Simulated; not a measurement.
**CH2Si (singlet): one geometry, many settings at a displaced geometry (v2)**

Aim: run CH2Si (singlet) at one geometry under a spread of methods and options, and see what each costs and gives.

Method: the settings change from run to run; program: unnamed code, Gaussian basis.

15 further runs of the same task are left out: 7 that didn't finish, 8 set aside as unsound or not needed.

## (1) The geometry

The geometry is a PBE0/def2-TZVP stationary point (not a proven minimum) with its atoms shifted at random (size 0.100 Å).

4 atoms, charge 0, spin multiplicity 1.

Atoms are counted from 1 here; the program's logs count them from 0.

Bond lengths: Si1–C2 1.771 Å, Si1–H3 1.466 Å, Si1–H4 1.561 Å. Angles: C2–Si1–H3 120.7°, C2–Si1–H4 120.2°, H3–Si1–H4 118.3°.

## (2) CISD/def2-mTZVP

Contents of in.yaml:

```yaml
crystal:
  periodic: [false, false, false]
  atoms:
    - {symbol: Si, position_ang: [0.049259, 0.000086, 0.465753]}
    - {symbol: C, position_ang: [-0.115615, 0.008460, -1.297202]}
    - {symbol: H, position_ang: [-0.038995, 1.247316, 1.230747]}
    - {symbol: H, position_ang: [0.044114, -1.350514, 1.248961]}
basis:
  gaussian: {orbitals: def2-mTZVP}
correlation: {active_space: {ras: {orbitals: [5, 0, 36], electrons: 10, max_holes: 2, max_particles: 2}, fixed_orbitals: true}}
output: {forces: true}
```

Started as:

```bash
$ dft run in.yaml --threads 1 --pin off --events-out ev --progress --plain --max-ram 2393MiB
```

The log of the run:

```text
Functional definition: HF
  name "HF"
  cite "Fock, Z. Phys. 61, 126 (1930) doi:10.1007/BF01340294"
  parent pbe
  exchange = exact_x
  correlation = 0
428 factors; integrals over basis functions are off by at most 1.4e-3 eV
mean field evaluation 1: about -8917.2649 eV, gradient 1.4e1 eV
mean field evaluation 2: about -8917.2660 eV, gradient 1.4e1 eV
mean field evaluation 4: about -8918.3907 eV, gradient 3.0e0 eV
mean field evaluation 8: about -8918.4447 eV, gradient 1.0e-3 eV
mean field -8918.44470477 eV, -327.7467977614 hartree, gradient 1.5e-6 eV, S^2 0.000000; 0 other end points of the search recorded, 0 dependent functions left out
reference -8918.44470477 eV, -327.7467977614 hartree; 11, 11 occupied and 36, 36 virtual orbitals, 428 factors
state -8924.00199185 eV, -327.9510242946 hartree
the calculation of the forces begins
Total energy: -8924.00199185 eV, -327.9510242946 hartree
Atom 0 at     0.049259     0.000086     0.465753 Å, force    -0.100666    -1.306049     0.720273 eV/Å
Atom 1 at    -0.115615     0.008460    -1.297202 Å, force     0.022898    -0.003672    -0.155216 eV/Å
Atom 2 at    -0.038995     1.247316     1.230747 Å, force     0.032506     0.171608     0.102880 eV/Å
Atom 3 at     0.044114    -1.350514     1.248961 Å, force     0.045261     1.138113    -0.667937 eV/Å
Dipole moment:     0.046491     0.011894     0.594923 e Å
```

Wall time 1.6 s (1 thread of Arm Neoverse V1, shared host).

From the report: 45,361 determinants.

## (3) CCSD on RHF/cc-pVDZ

Edit in.yaml of step 2 so:

```diff
@@ -8,4 +8,4 @@
 basis:
-  gaussian: {orbitals: def2-mTZVP}
-correlation: {active_space: {ras: {orbitals: [5, 0, 36], electrons: 10, max_holes: 2, max_particles: 2}, fixed_orbitals: true}}
-output: {forces: true}
+  gaussian: {orbitals: cc-pVDZ}
+magnetization: {spin_polarized: false}
+correlation: {method: ccsd, electrons: outside_noble_gas}
```

Same command.

The log of the run (excerpt; [...] marks lines left out):

```text
Functional definition: HF
  name "HF"
  cite "Fock, Z. Phys. 61, 126 (1930) doi:10.1007/BF01340294"
  parent pbe
[...]
402 factors; integrals over basis functions are off by at most 1.3e-3 eV
[...]
mean field -8918.34096573 eV, -327.7429854219 hartree, gradient 2.1e-6 eV, S^2 0.000000; 1 other end points of the search recorded, 0 dependent functions left out; unrestricted orbitals would lower it
determinant -8918.34096573 eV, -327.7429854219 hartree, with singles and doubles -8924.86332306 eV, -327.9826776328 hartree
determinant -8915.60752185 eV, -327.6425332122 hartree, with singles and doubles -8921.74773085 eV, -327.8681817311 hartree
6 core orbitals not correlated: weight in the atoms' cores, before any rotation towards them, 1.000 or more for the frozen orbitals, at most 0.000 for the correlated occupied ones
reference -8918.34096573 eV, -327.7429854219 hartree; 5, 5 occupied and 31, 31 virtual orbitals, 402 factors
second order -5.36588981 eV of doubles, -0.00000000 eV of singles
cycle   1  -6.52279658 eV  change   -4.4e-4 eV  update   1.7e-3
[...]
cycle   9  -6.52391246 eV  change    1.3e-6 eV  update   2.5e-6
Total energy: -8924.86487819 eV, -327.9827347827 hartree
```

Wall time 0.63 s (1 thread of Arm Neoverse V1, shared host).

From the report: correlation -6.5239 eV; T1 0.024; largest double amplitude 0.16.

## (4) MP2 on UHF/cc-pVDZ

Edit in.yaml of step 3 so:

```diff
@@ -9,3 +9,4 @@
   gaussian: {orbitals: cc-pVDZ}
-magnetization: {spin_polarized: false}
-correlation: {method: ccsd, electrons: outside_noble_gas}
+magnetization: {spin_polarized: true, initial_magnetization: 0}
+correlation: {method: mp2, electrons: outside_noble_gas}
+output: {forces: true}
```

The command is unchanged.

The log of the run (excerpt; [...] marks lines left out):

```text
Functional definition: HF
  name "HF"
  cite "Fock, Z. Phys. 61, 126 (1930) doi:10.1007/BF01340294"
  parent pbe
[...]
402 factors; integrals over basis functions are off by at most 1.3e-3 eV
[...]
mean field -8918.91356284 eV, -327.7640279777 hartree, gradient 3.0e-6 eV, S^2 1.145355; 14 other end points of the search recorded, 0 dependent functions left out
6 core orbitals not correlated: weight in the atoms' cores, before any rotation towards them, 1.000 or more for the frozen orbitals, at most 0.000 for the correlated occupied ones
reference -8918.91356284 eV, -327.7640279777 hartree; 5, 5 occupied and 31, 31 virtual orbitals, 402 factors
second order -4.38535992 eV of doubles, -0.00000000 eV of singles
[...]
Total energy: -8923.29892276 eV, -327.9251869822 hartree
Atom 0 at     0.049259     0.000086     0.465753 Å, force    -0.285827    -1.385978    -0.303317 eV/Å
Atom 1 at    -0.115615     0.008460    -1.297202 Å, force     0.141576    -0.016150     0.750326 eV/Å
Atom 2 at    -0.038995     1.247316     1.230747 Å, force     0.066074     0.209853     0.197393 eV/Å
Atom 3 at     0.044114    -1.350514     1.248961 Å, force     0.078178     1.192275    -0.644402 eV/Å
Dipole moment:     0.074482     0.016114     0.553185 e Å
```

Wall time 1.5 s (1 thread of Arm Neoverse V1, shared host).

From the report: ⟨S²⟩ of the determinant 1.145 (pure singlet: 0.00). The determinant is far from a pure spin state, so its energy mixes those of several spin states (harmless only where they are near-degenerate, as at dissociation).

## (5) CCSD(T) on RHF/cc-pVDZ

Edit in.yaml of step 4 so:

```diff
@@ -9,4 +9,4 @@
   gaussian: {orbitals: cc-pVDZ}
-magnetization: {spin_polarized: true, initial_magnetization: 0}
-correlation: {method: mp2, electrons: outside_noble_gas}
-output: {forces: true}
+magnetization: {spin_polarized: false}
+correlation: {method: ccsd_t, electrons: valence}
+scf: {lower_state_search: full}
```

Same command.

The log of the run (excerpt; [...] marks lines left out):

```text
Functional definition: HF
  name "HF"
  cite "Fock, Z. Phys. 61, 126 (1930) doi:10.1007/BF01340294"
  parent pbe
[...]
402 factors; integrals over basis functions are off by at most 1.3e-3 eV
[...]
mean field -8918.34096573 eV, -327.7429854219 hartree, gradient 2.1e-6 eV, S^2 0.000000; 1 other end points of the search recorded, 0 dependent functions left out; unrestricted orbitals would lower it
determinant -8918.34096573 eV, -327.7429854219 hartree, with singles and doubles -8924.86332306 eV, -327.9826776328 hartree
determinant -8915.60752185 eV, -327.6425332122 hartree, with singles and doubles -8921.74773085 eV, -327.8681817311 hartree
6 core orbitals not correlated: weight in the atoms' cores, before any rotation towards them, 1.000 or more for the frozen orbitals, at most 0.000 for the correlated occupied ones
reference -8918.34096573 eV, -327.7429854219 hartree; 5, 5 occupied and 31, 31 virtual orbitals, 402 factors
second order -5.36588981 eV of doubles, -0.00000000 eV of singles
cycle   1  -6.52279658 eV  change   -4.4e-4 eV  update   1.7e-3
[...]
cycle   9  -6.52391246 eV  change    1.3e-6 eV  update   2.5e-6
perturbative correction -0.27880914 eV, -0.0102460469 hartree
Total energy: -8925.14368733 eV, -327.9929808296 hartree
```

Wall time 0.66 s (1 thread of Arm Neoverse V1, shared host).

From the report: correlation -6.8027 eV; T1 0.024; largest double amplitude 0.16.

## (6) CCSD(T)/def2-SVP

Edit in.yaml of step 5 so:

```diff
@@ -8,5 +8,5 @@
 basis:
-  gaussian: {orbitals: cc-pVDZ}
-magnetization: {spin_polarized: false}
-correlation: {method: ccsd_t, electrons: valence}
-scf: {lower_state_search: full}
+  gaussian: {orbitals: def2-SVP}
+magnetization: {spin_polarized: true, initial_magnetization: 0}
+hamiltonian: {xc: {name: r2SCAN}}
+correlation: {method: ccsd_t, electrons: valence, diis_vectors: 12}
```

The command is unchanged.

The log of the run (excerpt; [...] marks lines left out):

```text
Functional definition: r2SCAN
  name "r2SCAN"
  cite "Furness, Kaplan, Ning, Perdew & Sun, J. Phys. Chem. Lett. 11, 8208 (2020) doi:10.1021/acs.jpclett.0c02405"
  cite "Furness, Kaplan, Ning, Perdew & Sun, J. Phys. Chem. Lett. 11, 9248 (2020) doi:10.1021/acs.jpclett.0c03077"
  parent r2scan
[...]
414 factors; integrals over basis functions are off by at most 1.2e-3 eV
[...]
mean field -8936.06076532 eV, -328.3941760459 hartree, gradient 8.9e-6 eV, S^2 0.684921; 10 other end points of the search recorded, 0 dependent functions left out
6 core orbitals not correlated: weight in the atoms' cores, before any rotation towards them, 1.000 or more for the frozen orbitals, at most 0.000 for the correlated occupied ones
reference -8914.81570336 eV, -327.6134344195 hartree; 5, 5 occupied and 31, 31 virtual orbitals, 414 factors
second order -5.40857140 eV of doubles, -0.25176756 eV of singles
cycle   1  -5.95769582 eV  change   -3.0e-1 eV  update   8.5e-2
[...]
cycle  21  -6.36228470 eV  change    7.8e-8 eV  update   7.1e-6
perturbative correction -0.29875051 eV, -0.0109788786 hartree
Total energy: -8921.47673857 eV, -327.8582229482 hartree
```

Run time: 9.5 s. Hardware: 1 thread of Arm Neoverse V1, shared host.

From the report: ⟨S²⟩ of the determinant 0.685 (pure singlet: 0.00); correlation -6.6610 eV; T1 0.046; largest double amplitude 0.15. The determinant is far from a pure spin state, so its energy mixes those of several spin states (harmless only where they are near-degenerate, as at dissociation). The orbitals are Kohn-Sham ones, so correlation energy and T1 don't compare with those on Hartree-Fock orbitals.

## (7) CCSDT(Q)/B on RHF/cc-pVDZ

Contents of in.yaml:

```yaml
crystal:
  periodic: [false, false, false]
  atoms:
    - {symbol: Si, position_ang: [0.049259, 0.000086, 0.465753]}
    - {symbol: C, position_ang: [-0.115615, 0.008460, -1.297202]}
    - {symbol: H, position_ang: [-0.038995, 1.247316, 1.230747]}
    - {symbol: H, position_ang: [0.044114, -1.350514, 1.248961]}
basis:
  gaussian: {orbitals: cc-pVDZ, point_charges: [{charge: -1.00, position_ang: [4.439, -0.538, 0.945]}]}
magnetization: {spin_polarized: false}
hamiltonian: {pseudopotentials: {relativity: none}}
correlation: {method: ccsdt_q_b, electrons: outside_noble_gas}
scf: {lower_state_search: off}
```

Launched as before.

The log of the run (excerpt; [...] marks lines left out):

```text
Functional definition: HF
  name "HF"
  cite "Fock, Z. Phys. 61, 126 (1930) doi:10.1007/BF01340294"
  parent pbe
[...]
790 factors; integrals over basis functions are off by at most 2.2e-7 eV
[...]
mean field -8918.54834412 eV, -327.7506064374 hartree, gradient 1.9e-6 eV, S^2 0.000000; 0 other end points of the search recorded, 0 dependent functions left out
6 core orbitals not correlated: weight in the atoms' cores, before any rotation towards them, 1.000 or more for the frozen orbitals, at most 0.000 for the correlated occupied ones
reference -8918.54834412 eV, -327.7506064374 hartree; 5, 5 occupied and 31, 31 virtual orbitals, 790 factors
second order -5.32746003 eV of doubles, -0.00000000 eV of singles
cycle   1  -6.02737674 eV  change   -7.0e-1 eV  update   1.0e-1
[...]
cycle  25  -6.79311243 eV  change   -7.3e-7 eV  update   1.1e-6
perturbative correction -0.02292795 eV, -0.0008425865 hartree
Total energy: -8925.36438450 eV, -328.0010913011 hartree
Checks for a lower state left out: stability, starts, cluster_reference, orbital_swaps, neighbouring_geometries, increment
```

It took 8.5 s on 1 thread of Arm Neoverse V1, shared host.

From the report: correlation -6.8160 eV; T1 0.027; largest double amplitude 0.18.

## (8) The runs in one table

Where basis and cores are those of an earlier RCCSDT(Q)/cc-pVDZ run (-8925.2117 eV), and the state is the same kind, the miss against it is given.

```tsv
level	correlated	functions	energy (eV)	from RCCSDT(Q) (meV)	time
CISD/def2-mTZVP	outside noble gas	47	-8924.0020		1.6 s
CCSD on RHF/cc-pVDZ	outside noble gas	42	-8924.8649	346.9	0.63 s
MP2 on UHF/cc-pVDZ	outside noble gas	42	-8923.2989	1912.8	1.5 s
CCSD(T) on RHF/cc-pVDZ	valence	42	-8925.1437	68.0	0.66 s
CCSD(T)/def2-SVP (on r2SCAN orbitals)	valence	42	-8921.4767		9.5 s
CCSDT(Q)/B on RHF/cc-pVDZ (beside a point charge)	outside noble gas	42	-8925.3644		8.5 s
```

## (9) Results

```
quantity                                         value
    runs                                             6
quickest                   CCSD on RHF/cc-pVDZ, 0.63 s
 slowest  CCSD(T)/def2-SVP (on r2SCAN orbitals), 9.5 s
```

What this shows: Total energies in different bases, with other cores or another treatment of relativity can't be set against each other. CCSD(T)/def2-SVP (on r2SCAN orbitals) took 15 times as long as CCSD on RHF/cc-pVDZ; the jobs differ in more than the method. Among the correlated runs with a miss given, it spans +68 to +1913 meV.
